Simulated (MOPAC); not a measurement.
**C2H4O2 (acetic acid) at PM6-ORG**

What is the adiabatic ionisation energy of C2H4O2 (acetic acid) at PM6-ORG? 

The calculation is run with MOPAC 23.2.5.

**What was measured.**

From CRC Handbook of Chemistry and Physics, for the gas at 298.15 K: heat of formation -103.3 kcal/mol.

The runs below are set against these values where they give the same quantity.

**1. The molecule**

The species is C2H4O2 (8 atoms), meant as a singlet with charge 0. SMILES: `CC(=O)O`. All atoms were displaced at random from a relaxed shape. The run starts from this shape.

Bond lengths: C1–C2 1.476 Å, C2–O3 1.200 Å, C2–O4 1.340 Å, C1–H5 1.080 Å, C1–H6 1.094 Å, C1–H7 1.101 Å, O4–H8 0.969 Å. Angles: C1–C2–O3 127.1°, C1–C2–O4 111.8°, O3–C2–O4 121.1°, C2–C1–H5 109.9°, C2–C1–H6 110.7°, C2–C1–H7 108.0°, C2–O4–H8 108.0°, H5–C1–H6 108.8°, H5–C1–H7 108.5°, H6–C1–H7 111.1°.

**2. A structure relaxation at PM6-ORG**

input.mop reads:

```
PM6-ORG CYCLES=300 GNORM=0.01 DISP PRECISE BONDS AUX(PRECISION=6) T=10M THREADS=1
C2H4O2 optimise

C     -0.030675 1     0.925522 1    -0.238382 1
C      0.291832 1    -0.459860 1     0.157117 1
O      1.367425 1    -0.891647 1     0.469843 1
O     -0.798449 1    -1.239208 1     0.173244 1
H     -0.441107 1     0.935763 1    -1.236960 1
H     -0.762226 1     1.362348 1     0.447568 1
H      0.905421 1     1.504869 1    -0.240116 1
H     -0.527722 1    -2.126497 1     0.454677 1
```

The run is started by

```console
mopac input.mop
```

input.out:

```text
MOPAC v23.2.5
PM6-ORG CALCULATION RESULTS
[...]
 *  GNORM      - EXIT WHEN GRADIENT NORM DROPS BELOW 0.010
[...]
           Empirical Formula: C2 H4 O2  =     8 atoms
      MOLECULAR POINT GROUP   :   Cs
[...]
 CYCLE:     1 TIME:   0.008 TIME LEFT: 10.00M  GRAD.:    41.107 HEAT: -100.3625
[...]
 CYCLE:    24 TIME:   0.008 TIME LEFT: 10.00M  GRAD.:     0.006 HEAT: -102.2547
[...]
     SCF FIELD WAS ACHIEVED
[...]
                              SUM =       -102.25475 KCAL/MOL = FINAL HEAT OF FORMATION
          TOTAL ENERGY            =       -892.38219 EV
          ELECTRONIC ENERGY       =      -2517.21171 EV
          CORE-CORE REPULSION     =       1624.82953 EV
          COSMO AREA              =         91.69 SQUARE ANGSTROMS
          COSMO VOLUME            =         73.56 CUBIC ANGSTROMS
          GRADIENT NORM           =          0.00636          =       0.00225 PER ATOM
          IONIZATION POTENTIAL    =         11.709093 EV
          HOMO LUMO ENERGIES (EV) =        -11.709  0.922
          NO. OF FILLED LEVELS    =         12
          MOLECULAR WEIGHT        =         60.0524         POINT GROUP:  Cs
[...]
                             CARTESIAN COORDINATES
   1    C       -0.039488576     0.931429294    -0.246243157
   2    C        0.324658715    -0.464572123     0.174030745
   3    O        1.394677884    -0.920992620     0.479588705
   4    O       -0.788527100    -1.233391825     0.173147950
   5    H       -0.481670440     0.945036260    -1.252727642
   6    H       -0.779924823     1.375238071     0.434580219
   7    H        0.849412765     1.578276103    -0.254088149
   8    H       -0.644459236    -2.132446819     0.427707980
           Empirical Formula: C2 H4 O2  =     8 atoms
      MOLECULAR POINT GROUP   :   Cs
[...]
              NET ATOMIC CHARGES AND DIPOLE CONTRIBUTIONS
  ATOM NO.   TYPE          CHARGE      No. of ELECS.   s-Pop       p-Pop
    1          C          -0.263221        4.2632     0.99668     3.26655
    2          C           0.840350        3.1596     1.02422     2.13543
    3          O          -0.594493        6.5945     1.91893     4.67556
    4          O          -0.637524        6.6375     1.87730     4.76022
    5          H           0.100368        0.8996     0.89963
    6          H           0.100371        0.8996     0.89963
    7          H           0.097586        0.9024     0.90241
    8          H           0.356563        0.6434     0.64344
 DIPOLE           X         Y         Z       TOTAL
 POINT-CHG.    -1.521     1.560    -0.667     2.279
 HYBRID         0.012    -0.462     0.120     0.478
 SUM           -1.509     1.098    -0.547     1.945
[...]
 * JOB ENDED NORMALLY *
[...]
```

Run time: 0.06 s. Hardware: 1 thread of Arm Neoverse V1, shared host.

Step by step:

```
step  energy from the first frame kept (eV)  largest force (eV/Å)
   0                                 0.0000                1.1219
   1                                -0.0268                0.7898
   2                                -0.0298                1.5171
   3                                -0.0303                1.5727
   4                                -0.0585                0.5382
   5                                -0.0677                0.4923
   6                                -0.0709                0.3058
   7                                -0.0732                0.1748
   8                                -0.0758                0.1170
   9                                -0.0783                0.1346
  10                                -0.0795                0.1838
  11                                -0.0810                0.0622
  12                                -0.0817                0.0527
  13                                -0.0819                0.0341
  14                                -0.0820                0.0201
  15                                -0.0820                0.0134
  16                                -0.0821                0.0079
  17                                -0.0821                0.0056
  18                                -0.0821                0.0028
  19                                -0.0821                0.0010
  20                                -0.0821                0.0006
  21                                -0.0821                0.0007
  22                                -0.0821                0.0003
  23                                -0.0821                0.0001
```

After the run. Bond lengths: C1–C2 1.503 Å, C2–O3 1.203 Å, C2–O4 1.353 Å, C1–H5 1.099 Å, C1–H6 1.099 Å, C1–H7 1.099 Å, O4–H8 0.945 Å. Angles: C1–C2–O3 129.7°, C1–C2–O4 109.2°, O3–C2–O4 121.1°, C2–C1–H5 111.4°, C2–C1–H6 111.4°, C2–C1–H7 110.7°, C2–O4–H8 114.5°, H5–C1–H6 106.9°, H5–C1–H7 108.1°, H6–C1–H7 108.1°.

**3. The doublet cation: a geometry optimisation at PM6-ORG**

input.mop reads:

```
PM6-ORG DOUBLET GNORM=0.05 CYCLES=300 DISP UHF CHARGE=1 THREADS=1 AUX(PRECISION=6)
PM6-ORG optimise

C     -0.039489 +1     0.931429 +1    -0.246243 +1
C      0.324659 +1    -0.464572 +1     0.174031 +1
O      1.394678 +1    -0.920993 +1     0.479589 +1
O     -0.788527 +1    -1.233392 +1     0.173148 +1
H     -0.481670 +1     0.945036 +1    -1.252728 +1
H     -0.779925 +1     1.375238 +1     0.434580 +1
H      0.849413 +1     1.578276 +1    -0.254088 +1
H     -0.644459 +1    -2.132447 +1     0.427708 +1
```

The run is started by

```console
mopac input.mop
```

input.out, shortened:

```text
MOPAC v23.2.5
PM6-ORG CALCULATION RESULTS
[...]
 *  GNORM      - EXIT WHEN GRADIENT NORM DROPS BELOW 0.050
[...]
           Empirical Formula: C2 H4 O2  =     8 atoms
      MOLECULAR POINT GROUP   :   Cs
[...]
 CYCLE:     1 TIME:   0.008 TIME LEFT:  2.00D  GRAD.:   146.571 HEAT:  154.2502
[...]
 CYCLE:    27 TIME:   0.000 TIME LEFT:  2.00D  GRAD.:     0.035 HEAT:  148.8661
[...]
     SCF FIELD WAS ACHIEVED
[...]
                              SUM =        148.86613 KCAL/MOL = FINAL HEAT OF FORMATION
          TOTAL ENERGY            =       -881.49246 EV
          ELECTRONIC ENERGY       =      -2495.77753 EV
          CORE-CORE REPULSION     =       1614.28507 EV
          COSMO AREA              =         91.91 SQUARE ANGSTROMS
          COSMO VOLUME            =         73.89 CUBIC ANGSTROMS
          GRADIENT NORM           =          0.03539          =       0.01251 PER ATOM
          IONIZATION POTENTIAL    =         19.695223 EV
          ALPHA SOMO LUMO (EV)    =        -20.271 -6.968
          BETA  SOMO LUMO (EV)    =        -19.695 -9.883
          NO. OF ALPHA ELECTRONS  =         12
          NO. OF BETA  ELECTRONS  =         11
          MOLECULAR WEIGHT        =         60.0524         POINT GROUP:  Cs
[...]
                             CARTESIAN COORDINATES
[...]
              NET ATOMIC CHARGES AND DIPOLE CONTRIBUTIONS
  ATOM NO.   TYPE          CHARGE      No. of ELECS.   s-Pop       p-Pop
    1          C          -0.204088        4.2041     1.00087     3.20322
    2          C           0.697291        3.3027     1.07992     2.22279
    3          O           0.004880        5.9951     1.93762     4.05750
    4          O          -0.370241        6.3702     1.86188     4.50836
    5          H           0.160968        0.8390     0.83903
    6          H           0.161020        0.8390     0.83898
    7          H           0.148440        0.8516     0.85156
    8          H           0.401730        0.5983     0.59827
 DIPOLE           X         Y         Z       TOTAL
 POINT-CHG.    -0.254     0.570    -0.191     0.653
 HYBRID         0.092    -0.880     0.240     0.916
 SUM           -0.163    -0.309     0.049     0.353
[...]
                    (S**2)  =    0.763281
[...]
 * JOB ENDED NORMALLY *
[...]
```

It took 0.08 s on 1 thread of Arm Neoverse V1, shared host.

Step by step:

```
step  energy from the first frame kept (eV)  largest force (eV/Å)
   0                                 0.0000                4.8861
   2                                -0.1855                1.0112
   4                                -0.2072                0.4722
   6                                -0.2153                0.5440
   8                                -0.2239                0.2548
  10                                -0.2310                0.1331
  12                                -0.2322                0.0982
  14                                -0.2332                0.0386
  16                                -0.2334                0.0313
  18                                -0.2334                0.0182
  20                                -0.2334                0.0086
  22                                -0.2335                0.0037
  24                                -0.2335                0.0023
  26                                -0.2335                0.0009
```

After the run. Bond lengths: C1–C2 1.496 Å, C2–O3 1.274 Å, C2–O4 1.296 Å, C1–H5 1.113 Å, C1–H6 1.113 Å, C1–H7 1.110 Å, O4–H8 0.965 Å. Angles: C1–C2–O3 118.9°, C1–C2–O4 117.2°, O3–C2–O4 123.9°, C2–C1–H5 110.1°, C2–C1–H6 110.2°, C2–C1–H7 113.6°, C2–O4–H8 118.6°, H5–C1–H6 106.8°, H5–C1–H7 108.0°, H6–C1–H7 108.0°.

**4. Results**

At PM6-ORG:

| quantity | value |
| --- | --- |
| run 1, PM6-ORG: total energy at the end | -32.79444 Eh |
| run 1, PM6-ORG: dipole moment | 1.94 D |
| run 1, PM6-ORG: HOMO energy | -11.71 eV |
| run 1, PM6-ORG: LUMO energy | 0.92 eV |
| run 1, PM6-ORG: HOMO–LUMO gap | 12.63 eV |
| run 1, PM6-ORG: dispersion energy | -43.72 kJ/mol |
| run 1, PM6-ORG: heat of formation | -102.3 kcal/mol |
| doublet cation: total energy at the end | -32.39425 Eh |
| doublet cation: HOMO energy (over α and β) | -19.70 eV |
| doublet cation: LUMO energy (over α and β) | -9.88 eV |
| doublet cation: dispersion energy | -42.00 kJ/mol |
| doublet cation: heat of formation | 148.9 kcal/mol |
| doublet cation: ⟨S²⟩ | 0.763 |
| adiabatic ionisation energy (to the doublet cation, no zero-point term) | 10.890 eV |

What this shows: The adiabatic ionisation energy (to the doublet cation, no zero-point term) is 10.89 eV (1051 kJ/mol). The optimisation (run 1, PM6-ORG) took 23 steps and changed the energy by -0.082 eV. The measured heat of formation at 298 K is -103.3 kcal/mol (CRC Handbook of Chemistry and Physics); the method is off by +1.0 kcal/mol. The optimisation (doublet cation) took 26 steps and changed the energy by -0.233 eV.
